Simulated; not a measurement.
# NH3 (triplet): trial inputs and their diagnosis at distance H1–H2 along a hydrogen transfer = 1.271 Å

2 inputs are run for NH3 (triplet) as typed; the log has to tell whether the result can be used and what must change.

Method: the settings change from run to run; program: unnamed code, Gaussian basis.

6 further runs of the same task are left out: 6 that didn't finish.

**1. The geometry**

The geometry derives from fragments relaxed apart (PBE0/def2-TZVP) and kept rigid, so it is no stationary point. A hydrogen atom is moved between rigid fragments.

4 atoms, charge 0, spin multiplicity 3.

Atoms are counted from 1 here; the program's logs count them from 0.

Bond lengths: H2–N3 1.040 Å, N3–H4 1.040 Å. Angles: H2–N3–H4 105.0°.

**2. Attempt 1**

Input file in.yaml:

```yaml
crystal:
  periodic: [false, false, false]
  atoms:
    - {symbol: H, position_ang: [-2.128599, 0.059434, 0.000000]}
    - {symbol: H, position_ang: [-0.857599, 0.059434, 0.000000]}
    - {symbol: N, position_ang: [0.182401, 0.059434, 0.000000]}
    - {symbol: H, position_ang: [0.451483, -0.944792, 0.000000]}
basis:
  gaussian: {orbitals: 6-31G, point_charges: [{charge: -1.00, position_ang: [4.134, -0.922, 0.950]}]}
magnetization: {spin_polarized: false, initial_magnetization: 2}
correlation: {active_space: {window: {electrons: 2, orbitals: 3}, states: [{multiplicity: 3, weights: [1, 1, 1, 1]}]}}
accuracy: high
scf: {lower_state_search: off}
```

Command:

```
$ dft run in.yaml --threads 1 --pin off --events-out ev --progress --plain --max-ram 2393MiB
```

What it wrote:

```text
Functional definition: HF
  name "HF"
  cite "Fock, Z. Phys. 61, 126 (1930) doi:10.1007/BF01340294"
  parent pbe
  exchange = exact_x
  correlation = 0
these checks for a lower state are left out or cut short: stability, starts, cluster_reference, orbital_swaps, neighbouring_geometries, increment
343 factors; integrals over basis functions are off by at most 5.3e-9 eV
mean field evaluation 1: about -1523.2333 eV, gradient 1.3e1 eV
mean field evaluation 2: about -1523.2328 eV, gradient 1.3e1 eV
mean field evaluation 4: about -1523.9759 eV, gradient 2.9e0 eV
mean field evaluation 8: about -1524.0384 eV, gradient 4.7e-4 eV
mean field -1524.03839545 eV, -56.0073780023 hartree, gradient 4.2e-8 eV, S^2 2.000000; 0 other end points of the search recorded, 0 dependent functions left out
reference -1524.03839545 eV, -56.0073780023 hartree; 6, 4 occupied and 9, 11 virtual orbitals, 343 factors
Error: 4 states are sought, and the space of determinants holds 3 states of this symmetry and spin
```

It took 0.15 s on 1 thread of Intel Xeon Platinum 8259CL at 2.50GHz, shared host.

Diagnosis: The run stopped with an error. It says: «4 states are sought, and the space of determinants holds 3 states of this symmetry and spin». Cure: ask for fewer states or enlarge the space.

**3. Attempt 2**

Input file in.yaml:

```yaml
crystal:
  periodic: [false, false, false]
  atoms:
    - {symbol: H, position_ang: [-2.128599, 0.059434, 0.000000]}
    - {symbol: H, position_ang: [-0.857599, 0.059434, 0.000000]}
    - {symbol: N, position_ang: [0.182401, 0.059434, 0.000000]}
    - {symbol: H, position_ang: [0.451483, -0.944792, 0.000000]}
basis:
  gaussian: {orbitals: 6-31G, fitting: {mean_field: def2-universal-jkfit}, point_charges: [{charge: 0.50, position_ang: [4.372, 0.717, 0.718]}]}
magnetization: {spin_polarized: false, initial_magnetization: 2}
correlation: {method: fic_mrcisd_q, electrons: outside_noble_gas, active_space: {window: {electrons: 4, orbitals: 4}, states: [{multiplicity: 3, weights: [-1, 1]}]}}
```

Same command.

What it wrote:

```text
Error: set 0 asks for 2 states and needs as many positive weights; it has [-1.0, 1.0]
```

Wall time 0.03 s (1 thread of Intel Xeon Platinum 8259CL at 2.50GHz, shared host).

**Diagnosis.** The run was refused. The list of states asked for (weights, spin or count) can't be met. To mend it, mend what the message names.

**4. How the runs ended**

| attempt | level | ended | cause | time |
| --- | --- | --- | --- | --- |
| 1 | CASSCF(2,3)/6-31G | stopped by an error | 4 states are sought, and the space of determinants holds 3 states of this symmetry and spin | 0.15 s |
| 2 | MRCISD+Q(4,4)/6-31G | refused | the list of states asked for (weights, spin or count) can't be met | 0.03 s |

1 stopped by an error, 1 refused.
